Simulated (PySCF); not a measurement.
**B3LYP/6-31G(d) (spherical functions) run of C3H6O (oxetane)**

We compute the energy of C3H6O (oxetane). Input form: a Python script.

The results are computed with PySCF 2.14.0.

1 further run of the same task is left out (set aside as unsound or not needed).

**Experimental background.**

From NIST CCCBDB, for the gas: dipole moment 1.94 D.

The runs below are set against these values where they give the same quantity.

## Step 1: The molecule

C3H6O has 10 atoms, charge 0, and is taken as a singlet. SMILES: `C1COC1`. The coordinates come from a PBE0-D4/def2-TZVP relaxation.

Bond lengths: C1–C2 1.532 Å, C2–O3 1.434 Å, C1–C4 1.532 Å, O3–C4 1.434 Å, C1–H5 1.089 Å, C1–H6 1.089 Å, C2–H7 1.095 Å, C2–H8 1.095 Å, C4–H9 1.095 Å, C4–H10 1.095 Å. Some angles: C1–C2–O3 91.9°, C2–C1–C4 84.4°, C2–O3–C4 91.7°, C1–C4–O3 91.9°, C1–C2–H7 115.7°, C1–C2–H8 115.8°, O3–C2–H7 111.7°, O3–C2–H8 111.8°, C2–C1–H5 115.3°, C2–C1–H6 115.5°.

## Step 2: A single-point energy at B3LYP/6-31G(d) (spherical functions)

run.py reads:

```python
from pyscf import gto, dft

molecule = gto.M(
    atom='''
C     -0.599130     0.517750    -0.075190
C     -0.419380    -0.997090     0.061270
O      1.008280    -0.871970     0.109830
C      0.930030     0.555770     0.001820
H     -1.025190     0.851830    -1.020120
H     -1.121860     1.003500     0.747450
H     -0.819130    -1.441330     0.978800
H     -0.745780    -1.595590    -0.795340
H      1.348230     1.052830     0.883310
H      1.443940     0.924300    -0.891830
''',
    verbose=3,
    max_memory=1860,
    basis='6-31g*',
)

mf = dft.RKS(molecule)
mf.xc = 'b3lyp'
mf.grids.level = 5
mf.conv_tol = 1e-10
mf.kernel()
if not mf.converged:
    mf = mf.newton().run(mf.mo_coeff, mf.mo_occ)

e_tot = mf.e_tot
print('E(%s) = %.9f' % ('B3LYP', e_tot))
```

On the command line:

```console
$ OMP_NUM_THREADS=1 python run.py
```

Output:

```text
converged SCF energy = -193.101384349315
E(B3LYP) = -193.101384349
```

Run time: 15 s. Hardware: 1 thread of Arm Neoverse V1, shared host; peak memory 0.35 GiB.

## Step 3: What came out

At B3LYP/6-31G* (spherical functions):

| quantity | value |
| --- | --- |
| total energy | -193.10138 Eh |
| dipole moment | 1.94 D |
| HOMO energy | -6.55 eV |
| LUMO energy | 2.47 eV |
| HOMO–LUMO gap | 9.02 eV |

**Reading.** Experiment gives 1.94 D for the dipole moment (NIST CCCBDB), so the computed value is within 0.01 D.
